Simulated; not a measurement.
# MgHO (doublet): the correlation ladder at scale of all distances = 2.387, 6-31G

Aim: climb from Hartree-Fock through coupled cluster and multireference methods for MgHO (doublet) at one geometry and basis, and see what each rung misses.

Method: 6-31G, core rule «outside noble gas», up to 6 orbitals frozen; program: unnamed code, Gaussian basis.

Plan: UHF; CCSD(T) on ROHF; CCSD(T) on UHF; BCCD(T) on ROHF; CISD; CCSDT(Q) on ROHF; CCSDT(Q) on UHF; CISDTQ; CCSDTQ on ROHF; CASSCF and MRCISD+Q, 3 electrons in 3 orbitals; CASSCF and NEVPT2, 3 electrons in 3 orbitals; CASSCF and MRCISD+Q, 9 electrons in 9 orbitals; CASSCF and NEVPT2, 9 electrons in 9 orbitals; Full CI; Full CI in the symmetry of the determinant.

28 further runs of the same task are left out: 8 for a known fault of the program, 20 that didn't finish.

## (1) The system

The geometry derives from a PBE0/def2-TZVP stationary point (not a proven minimum). All distances are scaled together.

3 atoms, charge 0, spin multiplicity 2.

Atoms are counted from 1 here; the program's logs count them from 0.

No contacts short enough for the rule that draws bonds.

As a file:

```xyz
3
charge 0, multiplicity 2
O     0.0000    0.0000    0.6528
Mg    0.0000    0.0000   -3.5681
H     0.0000    0.0000    2.9152
```

In the tables R marks a restricted open-shell determinant and U an unrestricted one; 'pair' is the active space of 3 electrons in 3 orbitals; 'valence' is the active space of 9 electrons in 9 orbitals; energies count from the table's Hartree-Fock row.

## (2) UHF

Contents of in.yaml:

```yaml
crystal:
  periodic: [false, false, false]
  atoms:
    - {symbol: O, position_ang: [0.000000, 0.000000, 0.652844]}
    - {symbol: Mg, position_ang: [0.000000, 0.000000, -3.568088]}
    - {symbol: H, position_ang: [0.000000, 0.000000, 2.915243]}
basis:
  gaussian: {orbitals: 6-31G}
magnetization: {spin_polarized: true, initial_magnetization: 1}
hamiltonian: {xc: hf}
output: {orbitals: {seedname: orbitals}}
```

Started as:

```
$ dft run in.yaml --threads 1 --pin off --events-out ev --progress --plain --max-ram 2393MiB
```

Output:

```text
Functional definition: HF
  name "HF"
  cite "Fock, Z. Phys. 61, 126 (1930) doi:10.1007/BF01340294"
  parent pbe
  exchange = exact_x
  correlation = 0
242 factors; integrals over basis functions are off by at most 3.2e-4 eV
mean field evaluation 1: about -7457.4190 eV, gradient 4.5e1 eV
mean field evaluation 2: about -7457.4202 eV, gradient 4.5e1 eV
mean field evaluation 4: about -7457.4829 eV, gradient 4.9e1 eV
mean field evaluation 8: about -7474.6051 eV, gradient 1.0e1 eV
mean field evaluation 16: about -7475.1097 eV, gradient 2.4e-2 eV
mean field evaluation 32: about -7479.7006 eV, gradient 5.9e-2 eV
mean field evaluation 64: about -7476.6819 eV, gradient 5.1e0 eV
mean field evaluation 96: about -7471.6029 eV, gradient 6.5e0 eV
mean field evaluation 128: about -7477.9669 eV, gradient 5.0e0 eV
mean field evaluation 160: about -7478.3207 eV, gradient 1.6e-1 eV
mean field evaluation 192: about -7478.5603 eV, gradient 1.4e-1 eV
mean field evaluation 224: about -7475.1098 eV, gradient 3.6e-4 eV
mean field evaluation 256: about -7479.7064 eV, gradient 7.7e-6 eV
mean field -7479.70643346 eV, -274.8741415027 hartree, gradient 5.3e-6 eV, S^2 1.719359; 8 other end points of the search recorded, 0 dependent functions left out
reference -7479.70643346 eV, -274.8741415027 hartree; 11, 10 occupied and 13, 14 virtual orbitals, 242 factors
Total energy: -7479.70643346 eV, -274.8741415027 hartree
```

It took 0.45 s on 1 thread of Arm Neoverse V1, shared host.

From the report: ⟨S²⟩ of the determinant 1.719 (pure doublet: 0.75). The determinant is far from a pure spin state, so its energy mixes those of several spin states (harmless only where they are near-degenerate, as at dissociation).

## (3) CCSD(T) on ROHF

Changes to in.yaml since step 2:

```diff
@@ -8,4 +8,3 @@
   gaussian: {orbitals: 6-31G}
-magnetization: {spin_polarized: true, initial_magnetization: 1}
-hamiltonian: {xc: hf}
-output: {orbitals: {seedname: orbitals}}
+magnetization: {spin_polarized: false, initial_magnetization: 1}
+correlation: {method: ccsd_t, electrons: outside_noble_gas}
```

Same command.

Output (excerpt; [...] marks lines left out):

```text
Functional definition: HF
  name "HF"
  cite "Fock, Z. Phys. 61, 126 (1930) doi:10.1007/BF01340294"
  parent pbe
[...]
242 factors; integrals over basis functions are off by at most 3.2e-4 eV
[...]
mean field -7476.35190446 eV, -274.7508648354 hartree, gradient 7.5e-6 eV, S^2 0.750000; 14 other end points of the search recorded, 0 dependent functions left out
[...]
determinant -7476.35190446 eV, -274.7508648354 hartree, with singles and doubles -7479.59520771 eV, -274.8700540317 hartree
determinant -7476.16945672 eV, -274.7441600050 hartree, with singles and doubles -7479.48233225 eV, -274.8659059351 hartree
determinant -7475.36782861 eV, -274.7147007151 hartree, with singles and doubles -7481.37333818 eV, -274.9353991210 hartree
determinant -7469.72719854 eV, -274.5074113835 hartree, with singles and doubles -7477.07692210 eV, -274.7775087423 hartree
[...]
determinant -7474.77021335 eV, -274.6927387592 hartree, with singles and doubles -7481.96704709 eV, -274.9572175213 hartree
determinant -7474.77021335 eV, -274.6927387592 hartree, with singles and doubles -7482.16970789 eV, -274.9646651682 hartree
unrestricted determinant -7479.70643346 eV, -274.8741415027 hartree, S^2 1.7194
6 core orbitals not correlated: weight in the atoms' cores, before any rotation towards them, 1.000 or more for the frozen orbitals, at most 0.000 for the correlated occupied ones
reference -7475.36782861 eV, -274.7147007151 hartree; 5, 4 occupied and 13, 14 virtual orbitals, 242 factors
second order -4.74775224 eV of doubles, -0.02394236 eV of singles
cycle   1  -6.79799506 eV  change   -2.4e-6 eV  update   1.3e-6
cycle   2  -6.79799347 eV  change    1.6e-6 eV  update   1.2e-6
perturbative correction -0.15555822 eV, -0.0057166592 hartree
WARN: these amplitudes may be one of several solutions (largest doubles amplitude 0.43, level shift 7.15 eV)
Total energy: -7482.32138030 eV, -274.9702390264 hartree
```

It took 2.7 s on 1 thread of Arm Neoverse V1, shared host.

From the report: correlation -6.9536 eV; T1 0.148; largest double amplitude 0.43. The report flags that the cluster equations may have other roots.

## (4) CCSD(T) on UHF

Changes to in.yaml since step 3:

```diff
@@ -8,3 +8,3 @@
   gaussian: {orbitals: 6-31G}
-magnetization: {spin_polarized: false, initial_magnetization: 1}
+magnetization: {spin_polarized: true, initial_magnetization: 1}
 correlation: {method: ccsd_t, electrons: outside_noble_gas}
```

Same command.

Output (excerpt; [...] marks lines left out):

```text
Functional definition: HF
  name "HF"
  cite "Fock, Z. Phys. 61, 126 (1930) doi:10.1007/BF01340294"
  parent pbe
[...]
242 factors; integrals over basis functions are off by at most 3.2e-4 eV
[...]
mean field -7479.70643346 eV, -274.8741415027 hartree, gradient 6.3e-7 eV, S^2 1.719358; 44 other end points of the search recorded, 0 dependent functions left out
determinant -7479.70643346 eV, -274.8741415027 hartree, with singles and doubles -7482.21638940 eV, -274.9663806818 hartree
determinant -7479.52933494 eV, -274.8676332519 hartree, with singles and doubles -7482.01040502 eV, -274.9588108958 hartree
determinant -7478.56065251 eV, -274.8320348291 hartree, with singles and doubles -7481.56947566 eV, -274.9426070405 hartree
determinant -7478.38049364 eV, -274.8254141129 hartree, with singles and doubles -7481.52783103 eV, -274.9410766286 hartree
[...]
determinant -7476.23301788 eV, -274.7464958345 hartree, with singles and doubles -7479.06498121 eV, -274.8505685672 hartree
determinant -7475.10976270 eV, -274.7052169679 hartree, with singles and doubles -7477.93949653 eV, -274.8092077679 hartree
determinant -7479.70643346 eV, -274.8741415027 hartree, with singles and doubles -7482.25260977 eV, -274.9677117561 hartree
determinant -7479.52933494 eV, -274.8676332519 hartree, with singles and doubles -7482.01474126 eV, -274.9589702497 hartree
6 core orbitals not correlated: weight in the atoms' cores, before any rotation towards them, 1.000 or more for the frozen orbitals, at most 0.000 for the correlated occupied ones
reference -7479.70643346 eV, -274.8741415027 hartree; 5, 4 occupied and 13, 14 virtual orbitals, 242 factors
second order -1.88146999 eV of doubles, -0.00000000 eV of singles
cycle   1  -2.54617588 eV  change    4.2e-7 eV  update   4.7e-6
perturbative correction -0.03221199 eV, -0.0011837688 hartree
Total energy: -7482.28482134 eV, -274.9688955093 hartree
```

Wall time 3.4 s (1 thread of Arm Neoverse V1, shared host).

From the report: ⟨S²⟩ of the determinant 1.719 (pure doublet: 0.75); correlation -2.5784 eV; T1 0.023; largest double amplitude 0.18. The determinant is far from a pure spin state, so its energy mixes those of several spin states (harmless only where they are near-degenerate, as at dissociation).

## (5) BCCD(T) on ROHF

Changes to in.yaml since step 4:

```diff
@@ -8,3 +8,3 @@
   gaussian: {orbitals: 6-31G}
-magnetization: {spin_polarized: true, initial_magnetization: 1}
-correlation: {method: ccsd_t, electrons: outside_noble_gas}
+magnetization: {spin_polarized: false, initial_magnetization: 1}
+correlation: {method: bccd_t, electrons: outside_noble_gas}
```

Same command.

Output (excerpt; [...] marks lines left out):

```text
Functional definition: HF
  name "HF"
  cite "Fock, Z. Phys. 61, 126 (1930) doi:10.1007/BF01340294"
  parent pbe
[...]
242 factors; integrals over basis functions are off by at most 3.2e-4 eV
[...]
mean field -7476.35190446 eV, -274.7508648354 hartree, gradient 7.5e-6 eV, S^2 0.750000; 14 other end points of the search recorded, 0 dependent functions left out
[...]
determinant -7476.35190446 eV, -274.7508648354 hartree, with singles and doubles -7479.59520771 eV, -274.8700540317 hartree
determinant -7476.16945672 eV, -274.7441600050 hartree, with singles and doubles -7479.48233225 eV, -274.8659059351 hartree
determinant -7475.36782861 eV, -274.7147007151 hartree, with singles and doubles -7481.37333818 eV, -274.9353991210 hartree
determinant -7469.72719854 eV, -274.5074113835 hartree, with singles and doubles -7477.07692210 eV, -274.7775087423 hartree
[...]
determinant -7474.77021335 eV, -274.6927387592 hartree, with singles and doubles -7481.96704709 eV, -274.9572175213 hartree
determinant -7474.77021335 eV, -274.6927387592 hartree, with singles and doubles -7482.16970789 eV, -274.9646651682 hartree
unrestricted determinant -7479.70643346 eV, -274.8741415027 hartree, S^2 1.7194
6 core orbitals not correlated: weight in the atoms' cores, before any rotation towards them, 1.000 or more for the frozen orbitals, at most 0.000 for the correlated occupied ones
reference -7475.36782861 eV, -274.7147007151 hartree; 5, 4 occupied and 13, 14 virtual orbitals, 242 factors
second order -4.74775224 eV of doubles, -0.02394236 eV of singles
cycle   1  -6.94552608 eV  change   -1.5e-1 eV  update   6.5e-2
[...]
cycle  26  -6.87716868 eV  change    3.6e-6 eV  update   2.1e-6
perturbative correction -0.03924841 eV, -0.0014423524 hartree
WARN: these amplitudes may be one of several solutions (largest doubles amplitude 0.18, level shift 7.15 eV)
Total energy: -7482.28424570 eV, -274.9688743551 hartree
```

It took 3.3 s on 1 thread of Arm Neoverse V1, shared host.

From the report: correlation -6.9164 eV; largest double amplitude 0.18. The report flags that the cluster equations may have other roots.

## (6) CISD

Changes to in.yaml since step 5:

```diff
@@ -9,2 +9,2 @@
 magnetization: {spin_polarized: false, initial_magnetization: 1}
-correlation: {method: bccd_t, electrons: outside_noble_gas}
+correlation: {active_space: {ras: {orbitals: [4, 1, 13], electrons: 9, max_holes: 2, max_particles: 2}, fixed_orbitals: true}}
```

Same command.

Output (excerpt; [...] marks lines left out):

```text
Functional definition: HF
  name "HF"
  cite "Fock, Z. Phys. 61, 126 (1930) doi:10.1007/BF01340294"
  parent pbe
[...]
242 factors; integrals over basis functions are off by at most 3.2e-4 eV
[...]
mean field -7476.35190446 eV, -274.7508648354 hartree, gradient 7.5e-6 eV, S^2 0.750000; 14 other end points of the search recorded, 0 dependent functions left out
reference -7476.35190446 eV, -274.7508648354 hartree; 11, 10 occupied and 13, 14 virtual orbitals, 242 factors
state -7480.38329253 eV, -274.8990156146 hartree
Total energy: -7480.38329253 eV, -274.8990156146 hartree
```

It took 1.3 s on 1 thread of Arm Neoverse V1, shared host.

From the report: 1,832 determinants.

## (7) CCSDT(Q) on ROHF

Changes to in.yaml since step 6:

```diff
@@ -9,2 +9,2 @@
 magnetization: {spin_polarized: false, initial_magnetization: 1}
-correlation: {active_space: {ras: {orbitals: [4, 1, 13], electrons: 9, max_holes: 2, max_particles: 2}, fixed_orbitals: true}}
+correlation: {method: ccsdt_q, electrons: outside_noble_gas}
```

Launched as before.

Output (excerpt; [...] marks lines left out):

```text
Functional definition: HF
  name "HF"
  cite "Fock, Z. Phys. 61, 126 (1930) doi:10.1007/BF01340294"
  parent pbe
[...]
409 factors; integrals over basis functions are off by at most 2.1e-7 eV
[...]
mean field -7476.35193906 eV, -274.7508661071 hartree, gradient 7.5e-6 eV, S^2 0.750000; 14 other end points of the search recorded, 0 dependent functions left out
[...]
determinant -7476.35193906 eV, -274.7508661071 hartree, with singles and doubles -7479.59528769 eV, -274.8700569708 hartree
determinant -7476.16951371 eV, -274.7441620991 hartree, with singles and doubles -7479.48205030 eV, -274.8658955736 hartree
determinant -7475.36785986 eV, -274.7147018635 hartree, with singles and doubles -7481.37341196 eV, -274.9354018327 hartree
determinant -7469.72724393 eV, -274.5074130516 hartree, with singles and doubles -7477.07701127 eV, -274.7775120192 hartree
[...]
determinant -7474.77023864 eV, -274.6927396889 hartree, with singles and doubles -7481.96712971 eV, -274.9572205575 hartree
determinant -7474.77023864 eV, -274.6927396889 hartree, with singles and doubles -7482.16978834 eV, -274.9646681248 hartree
unrestricted determinant -7479.70646993 eV, -274.8741428427 hartree, S^2 1.7194
6 core orbitals not correlated: weight in the atoms' cores, before any rotation towards them, 1.000 or more for the frozen orbitals, at most 0.000 for the correlated occupied ones
reference -7475.36785986 eV, -274.7147018635 hartree; 5, 4 occupied and 13, 14 virtual orbitals, 409 factors
second order -4.74781897 eV of doubles, -0.02394228 eV of singles
cycle   1  -6.79803674 eV  change   -1.2e-6 eV  update   2.9e-2
[...]
cycle  43  -6.95332846 eV  change   -3.6e-8 eV  update   4.0e-7
perturbative correction -0.02453753 eV, -0.0009017377 hartree
WARN: these amplitudes may be one of several solutions (largest doubles amplitude 0.58, level shift 7.15 eV)
Total energy: -7482.34572585 eV, -274.9711337088 hartree
```

It took 12 s on 1 thread of Arm Neoverse V1, shared host.

From the report: correlation -6.9779 eV; T1 0.090; largest double amplitude 0.58. The report flags that the cluster equations may have other roots.

## (8) CCSDT(Q) on UHF

Changes to in.yaml since step 7:

```diff
@@ -8,3 +8,3 @@
   gaussian: {orbitals: 6-31G}
-magnetization: {spin_polarized: false, initial_magnetization: 1}
+magnetization: {spin_polarized: true, initial_magnetization: 1}
 correlation: {method: ccsdt_q, electrons: outside_noble_gas}
```

Launched as before.

Output (excerpt; [...] marks lines left out):

```text
Functional definition: HF
  name "HF"
  cite "Fock, Z. Phys. 61, 126 (1930) doi:10.1007/BF01340294"
  parent pbe
[...]
409 factors; integrals over basis functions are off by at most 2.1e-7 eV
[...]
mean field -7479.70646993 eV, -274.8741428427 hartree, gradient 6.3e-7 eV, S^2 1.719352; 44 other end points of the search recorded, 0 dependent functions left out
determinant -7479.70646993 eV, -274.8741428427 hartree, with singles and doubles -7482.21647095 eV, -274.9663836791 hartree
determinant -7479.52939161 eV, -274.8676353346 hartree, with singles and doubles -7482.01050585 eV, -274.9588146010 hartree
determinant -7478.56069228 eV, -274.8320362907 hartree, with singles and doubles -7481.56958104 eV, -274.9426109132 hartree
determinant -7478.38055136 eV, -274.8254162341 hartree, with singles and doubles -7481.52787202 eV, -274.9410781348 hartree
[...]
determinant -7475.10980654 eV, -274.7052185788 hartree, with singles and doubles -7477.93959611 eV, -274.8092114276 hartree
determinant -7479.70646993 eV, -274.8741428427 hartree, with singles and doubles -7482.25268797 eV, -274.9677146300 hartree
determinant -7479.52939161 eV, -274.8676353346 hartree, with singles and doubles -7482.01484345 eV, -274.9589740051 hartree
6 core orbitals not correlated: weight in the atoms' cores, before any rotation towards them, 1.000 or more for the frozen orbitals, at most 0.000 for the correlated occupied ones
reference -7479.70646993 eV, -274.8741428427 hartree; 5, 4 occupied and 13, 14 virtual orbitals, 409 factors
second order -1.88152412 eV of doubles, -0.00000000 eV of singles
cycle   1  -2.26271095 eV  change   -3.8e-1 eV  update   7.8e-2
[...]
cycle  43  -2.62644549 eV  change    3.4e-7 eV  update   6.2e-7
perturbative correction -0.00463249 eV, -0.0001702410 hartree
Total energy: -7482.33754791 eV, -274.9708331751 hartree
```

It took 8 s on 1 thread of Arm Neoverse V1, shared host.

From the report: ⟨S²⟩ of the determinant 1.719 (pure doublet: 0.75); correlation -2.6311 eV; T1 0.042; largest double amplitude 0.43. The determinant is far from a pure spin state, so its energy mixes those of several spin states (harmless only where they are near-degenerate, as at dissociation).

## (9) CISDTQ

Changes to in.yaml since step 8:

```diff
@@ -8,3 +8,3 @@
   gaussian: {orbitals: 6-31G}
-magnetization: {spin_polarized: true, initial_magnetization: 1}
-correlation: {method: ccsdt_q, electrons: outside_noble_gas}
+magnetization: {spin_polarized: false, initial_magnetization: 1}
+correlation: {active_space: {ras: {orbitals: [4, 1, 13], electrons: 9, max_holes: 4, max_particles: 4}, fixed_orbitals: true}}
```

Same command.

Output (excerpt; [...] marks lines left out):

```text
Functional definition: HF
  name "HF"
  cite "Fock, Z. Phys. 61, 126 (1930) doi:10.1007/BF01340294"
  parent pbe
[...]
242 factors; integrals over basis functions are off by at most 3.2e-4 eV
[...]
mean field -7476.35190446 eV, -274.7508648354 hartree, gradient 7.5e-6 eV, S^2 0.750000; 14 other end points of the search recorded, 0 dependent functions left out
reference -7476.35190446 eV, -274.7508648354 hartree; 11, 10 occupied and 13, 14 virtual orbitals, 242 factors
state -7482.24628410 eV, -274.9674792919 hartree
Total energy: -7482.24628410 eV, -274.9674792919 hartree
```

Wall time 25 s (1 thread of Arm Neoverse V1, shared host).

From the report: 255,005 determinants.

## (10) CCSDTQ on ROHF

Changes to in.yaml since step 9:

```diff
@@ -9,2 +9,2 @@
 magnetization: {spin_polarized: false, initial_magnetization: 1}
-correlation: {active_space: {ras: {orbitals: [4, 1, 13], electrons: 9, max_holes: 4, max_particles: 4}, fixed_orbitals: true}}
+correlation: {method: ccsdtq, electrons: outside_noble_gas}
```

The command is unchanged.

Output (excerpt; [...] marks lines left out):

```text
Functional definition: HF
  name "HF"
  cite "Fock, Z. Phys. 61, 126 (1930) doi:10.1007/BF01340294"
  parent pbe
[...]
409 factors; integrals over basis functions are off by at most 2.1e-7 eV
[...]
mean field -7476.35193906 eV, -274.7508661071 hartree, gradient 7.5e-6 eV, S^2 0.750000; 14 other end points of the search recorded, 0 dependent functions left out
[...]
determinant -7476.35193906 eV, -274.7508661071 hartree, with singles and doubles -7479.59528769 eV, -274.8700569708 hartree
determinant -7476.16951371 eV, -274.7441620991 hartree, with singles and doubles -7479.48205030 eV, -274.8658955736 hartree
determinant -7475.36785986 eV, -274.7147018635 hartree, with singles and doubles -7481.37341196 eV, -274.9354018327 hartree
determinant -7469.72724393 eV, -274.5074130516 hartree, with singles and doubles -7477.07701127 eV, -274.7775120192 hartree
[...]
determinant -7475.36785986 eV, -274.7147018635 hartree, with singles and doubles -7482.16589543 eV, -274.9645250630 hartree
determinant -7474.77023864 eV, -274.6927396889 hartree, with singles and doubles -7481.96712971 eV, -274.9572205575 hartree
determinant -7474.77023864 eV, -274.6927396889 hartree, with singles and doubles -7482.16978834 eV, -274.9646681248 hartree
unrestricted determinant -7479.70646993 eV, -274.8741428427 hartree, S^2 1.7194
6 core orbitals not correlated: weight in the atoms' cores, before any rotation towards them, 1.000 or more for the frozen orbitals, at most 0.000 for the correlated occupied ones
reference -7475.36785986 eV, -274.7147018635 hartree; 5, 4 occupied and 13, 14 virtual orbitals, 409 factors
second order -4.74781897 eV of doubles, -0.02394228 eV of singles
cycle   1  -6.79803674 eV  change   -1.2e-6 eV  update   3.0e-2
[...]
cycle  69  -6.96921579 eV  change   -1.6e-9 eV  update   4.1e-7
WARN: these amplitudes may be one of several solutions (largest doubles amplitude 0.58, level shift 7.15 eV)
Total energy: -7482.33707565 eV, -274.9708158197 hartree
```

Wall time 2.1 min (1 thread of Arm Neoverse V1, shared host); peak memory 0.45 GiB.

From the report: correlation -6.9692 eV; T1 0.088; largest double amplitude 0.58. The report flags that the cluster equations may have other roots.

(Part 1 of 2 ends here.)
